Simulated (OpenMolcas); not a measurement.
# mPW1PW91/def2-TZVPPD (RICD fitting) run of C2H3F (SMILES C=CF)

What is the vertical electron affinity of C2H3F at mPW1PW91/def2-TZVPPD (RICD fitting)? 

The results are computed with OpenMolcas 26.06.

**Experimental background.**

NIST CCCBDB quotes, for the gas: dipole moment 1.43 D.

The results are compared with them further down.

### 1 The system as given

C2H3F: 6 atoms, total charge 0, spin state singlet. As SMILES, `C=CF`. The shape is that of a PBE0-D4/def2-TZVP optimisation.

Bond lengths: C1–C2 1.316 Å, C2–F3 1.336 Å, C1–H4 1.082 Å, C1–H5 1.081 Å, C2–H6 1.084 Å. Angles: C1–C2–F3 122.3°, C1–C2–H6 125.7°, F3–C2–H6 112.0°, C2–C1–H4 121.6°, C2–C1–H5 119.2°, H4–C1–H5 119.2°.

### 2 A single-point energy at mPW1PW91/def2-TZVPPD (RICD fitting)

Input file job.input:

```
* C2H3F Kohn-Sham DFT
>>> EXPORT MOLCAS_PRINT=2

&GATEWAY
  BasLib=$CurrDir
  Coord
  6
  angstrom
  C       -0.536200       0.076400      -0.442800
  C        0.490000      -0.016300       0.376600
  F        0.966200      -1.192400       0.795500
  H       -1.043900      -0.803300      -0.816600
  H       -0.880200       1.054100      -0.749700
  H        1.046100       0.817400       0.790700
  Basis=def2-TZVPPD
  Group=NoSym
  RICD

&SEWARD

&SCF
  KSDFT=HYB_GGA_XC_MPW1PW
  PrOrbitals=0
```

The basis set def2-TZVPPD is read from a file made from the Basis Set Exchange's data (not shown).

Started as:

```console
$ export MOLCAS_MEM=1860
$ pymolcas job.input > job.log
```

What it wrote:

```text
--- Start Module: gateway ---
[...]
--- Stop Module: gateway /rc=_RC_ALL_IS_WELL_ ---
--- Start Module: seward ---
[...]
      Basis functions          165
--- Stop Module: seward /rc=_RC_ALL_IS_WELL_ ---
[...]
--- Start Module: scf ---
[...]
       Convergence after  12 Iterations
[...]
::    Total KS-DFT energy                            -177.8572402148
[...]
      Total spin, S                                     0.0000000000
[...]
      Total electronic charge=   24.000000
      Total            charge=   -0.000000
[...]
      Dipole Moment (debye):
      Origin of the operator (angstrom)=    0.3676   -0.4532    0.2941
                   X= -4.3441E-01               Y=  1.2113E+00               Z= -3.8661E-01           Total=  1.3437E+00
      Quadrupole Moment (debye*angstrom):
[...]
--- Stop Module: scf /rc=_RC_ALL_IS_WELL_ ---
[...]
```

Wall time 21 s (1 thread of Arm Neoverse V1, shared host); peak memory 0.13 GiB.

### 3 The doublet anion at the same level

Input file job.inp:

```
&GATEWAY
  BasLib=$CurrDir
  Coord
  6
  angstrom
  C       -0.536200       0.076400      -0.442800
  C        0.490000      -0.016300       0.376600
  F        0.966200      -1.192400       0.795500
  H       -1.043900      -0.803300      -0.816600
  H       -0.880200       1.054100      -0.749700
  H        1.046100       0.817400       0.790700
  Basis=def2-TZVPPD
  Group=NoSym
  RICD

&SEWARD

&SCF
  UHF
  Charge=-1
  Spin=2
  KSDFT=HYB_GGA_XC_MPW1PW
  PrOrbitals=0
```

The basis set def2-TZVPPD is read from a file made from the Basis Set Exchange's data (not shown).

Started as:

```console
$ export MOLCAS_MEM=1860
$ pymolcas job.inp > job.log
```

What it wrote:

```text
--- Start Module: gateway ---
[...]
--- Stop Module: gateway /rc=_RC_ALL_IS_WELL_ ---
--- Start Module: seward ---
[...]
      Basis functions          165
--- Stop Module: seward /rc=_RC_ALL_IS_WELL_ ---
[...]
--- Start Module: scf ---
[...]
       Convergence after  24 Iterations
[...]
::    Total KS-DFT energy                            -177.8013461941
[...]
      Total spin, S                                     0.5000587133
[...]
      Total electronic charge=   25.000000
      Total            charge=   -1.000000
[...]
      Dipole Moment (debye):
      Origin of the operator (angstrom)=    0.3676   -0.4532    0.2941
                   X=  3.6159E-01               Y= -2.2822E+00               Z=  3.6503E-01           Total=  2.3393E+00
      Center of Charge (angstrom)
[...]
--- Stop Module: scf /rc=_RC_ALL_IS_WELL_ ---
[...]
```

It took 63 s on 1 thread of Arm Neoverse V1, shared host; peak memory 0.14 GiB.

### 4 Summary of results

At mPW1PW91/def2-TZVPPD (RICD fitting):

| quantity | value |
| --- | --- |
| singlet C2H3F: total energy | -177.85724 Eh |
| singlet C2H3F: dipole moment | 1.34 D |
| singlet C2H3F: HOMO energy | -7.80 eV |
| singlet C2H3F: LUMO energy | 0.14 eV |
| singlet C2H3F: HOMO–LUMO gap | 7.94 eV |
| doublet anion: total energy | -177.80135 Eh |
| doublet anion: HOMO energy (highest over α and β) | 2.53 eV |
| doublet anion: LUMO energy (lowest over α and β) | 3.65 eV |
| doublet anion: ⟨S²⟩ | 0.750 |
| vertical electron affinity (to the doublet anion) | -1.521 eV |

**Reading.** The anion lies 1.52 eV (147 kJ/mol) above the neutral: the electron isn't bound at this level, and such a value depends on the basis. At mPW1PW91/def2-TZVPPD: Experiment gives 1.43 D for the dipole moment (NIST CCCBDB), so the computed value is 0.09 D (6 %) too low. The HOMO (doublet anion) lies at positive energy, 2.53 eV; only total energies tell whether the electron is bound.
